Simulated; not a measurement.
# Si₂+ (quartet): correlated methods under varied settings at distance Si1–Si2 = 2.273 Å, part 2 of 2

Gaussian basis; the settings change from run to run.

## 9. CCSD/def2-mTZVP

Input file in.yaml:

```yaml
crystal:
  periodic: [false, false, false]
  atoms:
    - {symbol: Si, position_ang: [0.000000, 0.000000, 0.000000]}
    - {symbol: Si, position_ang: [0.000000, 0.000000, 2.272600]}
basis:
  gaussian: {orbitals: def2-mTZVP}
total_charge: 1
magnetization: {spin_polarized: true, initial_magnetization: 3}
hamiltonian: {xc: {name: B3LYP}}
correlation: {method: ccsd, electrons: valence}
scf: {lower_state_search: off}
output: {forces: true}
```

The run is started by

```bash
$ dft run in.yaml --threads 1 --pin off --events-out ev --progress --plain --max-ram 2393MiB
```

Log:

```text
Functional definition: B3LYP
  name "B3LYP"
  cite "Stephens, Devlin, Chabalowski & Frisch, J. Phys. Chem. 98, 11623 (1994) doi:10.1021/j100096a001"
  cite "Becke, Phys. Rev. A 38, 3098 (1988) doi:10.1103/PhysRevA.38.3098"
  cite "Lee, Yang & Parr, Phys. Rev. B 37, 785 (1988) doi:10.1103/PhysRevB.37.785"
  cite "Vosko, Wilk & Nusair, Can. J. Phys. 58, 1200 (1980) doi:10.1139/p80-159"
  parameter a0 = 0.2
  parameter ax = 0.72
  parameter ac = 0.81
  exchange = (1 - a0 - ax)*slater_x + ax*b88_x + a0*exact_x
  correlation = (1 - ac)*vwn_rpa_c + ac*lyp_c
these checks for a lower state are left out or cut short: starts, cluster_reference, orbital_swaps, neighbouring_geometries, increment
362 factors; integrals over basis functions are off by at most 1.1e-3 eV
mean field evaluation 1: about -15743.8205 eV, gradient 9.2e0 eV
mean field evaluation 2: about -15743.8202 eV, gradient 9.2e0 eV
mean field evaluation 4: about -15744.5314 eV, gradient 1.9e-1 eV
mean field evaluation 8: about -15744.5315 eV, gradient 1.4e-3 eV
mean field -15744.53151633 eV, -578.6008611985 hartree, gradient 2.1e-6 eV, S^2 3.750961; 0 other end points of the search recorded, 0 dependent functions left out
10 core orbitals not correlated: weight in the atoms' cores, before any rotation towards them, 1.000 or more for the frozen orbitals, at most 0.000 for the correlated occupied ones
reference -15713.88076315 eV, -577.4744667948 hartree; 5, 2 occupied and 29, 32 virtual orbitals, 362 factors
second order -3.27342591 eV of doubles, -0.14616520 eV of singles
cycle   1  -3.75226561 eV  change   -3.4e-1 eV  update   7.3e-2
cycle   2  -3.93101840 eV  change   -1.8e-1 eV  update   2.5e-2
cycle   3  -3.95802295 eV  change   -2.7e-2 eV  update   9.1e-3
cycle   4  -3.96032989 eV  change   -2.3e-3 eV  update   2.8e-3
cycle   5  -3.96026962 eV  change    6.0e-5 eV  update   8.1e-4
cycle   6  -3.96006393 eV  change    2.1e-4 eV  update   2.4e-4
cycle   7  -3.96008706 eV  change   -2.3e-5 eV  update   8.9e-5
cycle   8  -3.96007546 eV  change    1.2e-5 eV  update   2.9e-5
cycle   9  -3.96006337 eV  change    1.2e-5 eV  update   9.1e-6
cycle  10  -3.96006488 eV  change   -1.5e-6 eV  update   2.7e-6
cycle  11  -3.96006503 eV  change   -1.5e-7 eV  update   7.3e-7
the calculation of the forces begins
mean field evaluation 16: about -15713.8769 eV, gradient 1.7e1 eV
Total energy: -15717.84082818 eV, -577.6199965003 hartree
Atom 0 at     0.000000     0.000000     0.000000 Å, force    -0.000000     0.000000     0.033339 eV/Å
Atom 1 at     0.000000     0.000000     2.272600 Å, force    -0.000000    -0.000000    -0.033339 eV/Å
Dipole moment:    -0.000000     0.000000     0.000000 e Å
Checks for a lower state left out: starts, cluster_reference, orbital_swaps, neighbouring_geometries, increment
```

Wall time 2.3 s (1 thread of Arm Neoverse V2, shared host).

From the report: ⟨S²⟩ of the determinant 3.751 (pure quartet: 3.75); correlation -3.9601 eV; T1 0.010; largest double amplitude 0.11. The orbitals are Kohn-Sham ones, so correlation energy and T1 don't compare with those on Hartree-Fock orbitals.

## 10. CCSD(T) on UHF/STO-3G

Input file in.yaml:

```yaml
crystal:
  periodic: [false, false, false]
  atoms:
    - {symbol: Si, position_ang: [0.000000, 0.000000, 0.000000]}
    - {symbol: Si, position_ang: [0.000000, 0.000000, 2.272600]}
basis:
  gaussian: {orbitals: STO-3G, fitting: {mean_field: def2-universal-jkfit}}
total_charge: 1
magnetization: {spin_polarized: true, initial_magnetization: 3}
correlation: {method: ccsd_t, electrons: outside_noble_gas, diis_vectors: 1}
accuracy: high
scf: {omitted_lower_state_checks: [cluster_reference]}
```

Launched as before.

Log:

```text
Functional definition: HF
  name "HF"
  cite "Fock, Z. Phys. 61, 126 (1930) doi:10.1007/BF01340294"
  parent pbe
  exchange = exact_x
  correlation = 0
these checks for a lower state are left out or cut short: cluster_reference
256 factors; integrals over basis functions are off by at most 7.5e-3 eV
mean field evaluation 1: about -15534.9979 eV, gradient 2.7e0 eV
mean field evaluation 2: about -15535.1035 eV, gradient 1.2e0 eV
mean field evaluation 4: about -15535.1340 eV, gradient 7.5e-4 eV
mean field evaluation 8: about -15535.1340 eV, gradient 4.2e-5 eV
mean field evaluation 16: about -15535.2605 eV, gradient 7.1e-1 eV
mean field evaluation 32: about -15534.3417 eV, gradient 1.0e0 eV
mean field -15535.40280784 eV, -570.9155229137 hartree, gradient 2.3e-8 eV, S^2 3.765648; 7 other end points of the search recorded, 0 dependent functions left out
10 core orbitals not correlated: weight in the atoms' cores, before any rotation towards them, 1.000 or more for the frozen orbitals, at most 0.000 for the correlated occupied ones
reference -15535.40280784 eV, -570.9155229137 hartree; 5, 2 occupied and 3, 6 virtual orbitals, 256 factors
second order -1.07867098 eV of doubles, -0.00000000 eV of singles
cycle   1  -1.43094132 eV  change   -3.5e-1 eV  update   9.9e-2
cycle   2  -1.85060313 eV  change   -4.2e-1 eV  update   7.1e-2
cycle   3  -2.00022061 eV  change   -1.5e-1 eV  update   4.7e-2
cycle   4  -2.18549793 eV  change   -1.9e-1 eV  update   3.2e-2
cycle   5  -2.18527639 eV  change    2.2e-4 eV  update   1.2e-2
cycle   6  -2.18247373 eV  change    2.8e-3 eV  update   6.4e-3
cycle   7  -2.17922271 eV  change    3.3e-3 eV  update   3.2e-3
cycle   8  -2.17684429 eV  change    2.4e-3 eV  update   2.1e-3
cycle   9  -2.17435937 eV  change    2.5e-3 eV  update   1.5e-3
cycle  10  -2.17231417 eV  change    2.0e-3 eV  update   1.0e-3
cycle  11  -2.17037599 eV  change    1.9e-3 eV  update   7.3e-4
cycle  12  -2.16917817 eV  change    1.2e-3 eV  update   4.8e-4
cycle  13  -2.16841408 eV  change    7.6e-4 eV  update   3.1e-4
cycle  14  -2.16813834 eV  change    2.8e-4 eV  update   1.9e-4
cycle  15  -2.16808966 eV  change    4.9e-5 eV  update   1.2e-4
cycle  16  -2.16814182 eV  change   -5.2e-5 eV  update   7.5e-5
cycle  17  -2.16822283 eV  change   -8.1e-5 eV  update   5.4e-5
cycle  18  -2.16830892 eV  change   -8.6e-5 eV  update   4.0e-5
cycle  19  -2.16840024 eV  change   -9.1e-5 eV  update   3.0e-5
cycle  20  -2.16846114 eV  change   -6.1e-5 eV  update   2.0e-5
cycle  21  -2.16849356 eV  change   -3.2e-5 eV  update   1.2e-5
cycle  22  -2.16849974 eV  change   -6.2e-6 eV  update   6.9e-6
cycle  23  -2.16849804 eV  change    1.7e-6 eV  update   4.6e-6
cycle  24  -2.16849368 eV  change    4.4e-6 eV  update   3.3e-6
cycle  25  -2.16848624 eV  change    7.4e-6 eV  update   2.6e-6
cycle  26  -2.16848202 eV  change    4.2e-6 eV  update   1.8e-6
cycle  27  -2.16847646 eV  change    5.6e-6 eV  update   1.3e-6
cycle  28  -2.16847488 eV  change    1.6e-6 eV  update   6.9e-7
cycle  29  -2.16847394 eV  change    9.5e-7 eV  update   3.7e-7
cycle  30  -2.16847453 eV  change   -5.9e-7 eV  update   3.1e-7
cycle  31  -2.16847514 eV  change   -6.2e-7 eV  update   2.5e-7
cycle  32  -2.16847518 eV  change   -4.0e-8 eV  update   1.3e-7
cycle  33  -2.16847521 eV  change   -2.9e-8 eV  update   1.1e-7
cycle  34  -2.16847532 eV  change   -1.1e-7 eV  update   6.9e-8
cycle  35  -2.16847531 eV  change    6.5e-9 eV  update   7.9e-8
cycle  36  -2.16847552 eV  change   -2.0e-7 eV  update   1.3e-7
cycle  37  -2.16847578 eV  change   -2.7e-7 eV  update   9.4e-8
cycle  38  -2.16847601 eV  change   -2.3e-7 eV  update   6.0e-8
cycle  39  -2.16847616 eV  change   -1.5e-7 eV  update   3.5e-8
cycle  40  -2.16847621 eV  change   -5.2e-8 eV  update   1.6e-8
cycle  41  -2.16847622 eV  change   -7.9e-9 eV  update   8.1e-9
cycle  42  -2.16847622 eV  change    3.3e-9 eV  update   4.9e-9
cycle  43  -2.16847621 eV  change    5.8e-9 eV  update   3.5e-9
cycle  44  -2.16847620 eV  change    6.2e-9 eV  update   2.5e-9
cycle  45  -2.16847620 eV  change    5.4e-9 eV  update   1.7e-9
cycle  46  -2.16847620 eV  change    3.0e-9 eV  update   1.1e-9
cycle  47  -2.16847619 eV  change    1.4e-9 eV  update  6.5e-10
cycle  48  -2.16847619 eV  change   4.9e-10 eV  update  4.0e-10
perturbative correction -0.07822746 eV, -0.0028748062 hartree
Total energy: -15537.64951149 eV, -570.9980877502 hartree
Checks for a lower state left out: cluster_reference
```

Run time: 0.36 s. Hardware: 1 thread of Arm Neoverse V2, shared host.

From the report: ⟨S²⟩ of the determinant 3.766 (pure quartet: 3.75); correlation -2.2467 eV; T1 0.123; largest double amplitude 0.25.

## 11. The runs in one table

Where basis and cores are those of an earlier FCI/cc-pVDZ run (-15718.7378 eV), and the state is the same kind, the miss against it is given. † marks a result that the program doubts.

| level | correlated | functions | energy (eV) | from FCI (meV) | time |
| --- | --- | --- | --- | --- | --- |
| CASCI(3,6)/cc-pVDZ |  | 36 | -15714.7619 | 3975.9 | 0.9 s |
| CCSD on UHF/6-31++G** | all | 46 | -15717.8817 |  | 8.5 s |
| NEVPT2(5,6)/cc-pVDZ (beside a point charge) | outside noble gas | 36 | -15716.0474 |  | 1.1 s |
| CCSDT(Q)/B/STO-3G (on B3LYP orbitals) † | all | 18 | -15537.8130 |  | 11 s |
| CCSDT(Q)/B/cc-pVDZ (on PBE0 orbitals) | valence | 36 | -15718.6730 | 64.7 | 6 s |
| CCSDT on ROHF/cc-pVDZ | outside noble gas | 36 | -15718.7173 | 20.5 | 6.5 s |
| CASSCF(7,6)/cc-pVDZ |  | 36 | -15715.0997 | 3638.1 | 0.63 s |
| CCSD/def2-mTZVP (on B3LYP orbitals) | valence | 44 | -15717.8408 |  | 2.3 s |
| CCSD(T) on UHF/STO-3G | outside noble gas | 18 | -15537.6495 |  | 0.36 s |

## 12. Results

What follows sums up all 2 parts.

| quantity | value |
| --- | --- |
| runs | 9 |
| quickest | CCSD(T) on UHF/STO-3G, 0.36 s |
| slowest | CCSDT(Q)/B/STO-3G (on B3LYP orbitals) †, 11 s |

What this shows: Total energies in different bases, with other cores or another treatment of relativity can't be set against each other. CCSDT(Q)/B/STO-3G (on B3LYP orbitals) † took 29 times as long as CCSD(T) on UHF/STO-3G; the jobs differ in more than the method. Among the correlated runs with a miss given, it spans +21 to +65 meV. Hartree-Fock, CASSCF and CASCI lack dynamic correlation by design. Cores frozen from Kohn-Sham orbitals shift the total energy.
